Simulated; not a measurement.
Results of PBE (PAW) for chalcopyrite CdSnP₂.

Settings: plane-wave cutoff 520 eV, 8×8×8 k mesh, Fermi–Dirac smearing 0.01 eV, scalar-relativistic PAW data made under PBE.

Computed at the level's own relaxed cell.

Q: Estimate the c axis length, band gap, bulk modulus, equilibrium volume per atom and lattice constant a that the calculation returns.

A: 
- c axis length = 11.722 Å
- band gap = 0.25 eV
- bulk modulus = 57.1 GPa
- equilibrium volume per atom = 26.19 Å³/atom
- lattice constant a = 5.979 Å

Measured, for comparison: band gap 1.17 eV (temperature not stated, not corrected to a static lattice, direct or pseudo-direct at Γ; as tabulated in Ghosh et al. (2024), arXiv:2401.16805).

Note: the relaxation could not lower the start's symmetry, so the cell can be a saddle point above a distorted one; the bulk modulus comes from volumes at which shape and atoms were relaxed.

Spin–orbit coupling is not included.

The computed numbers hold no vibrational or temperature effects.
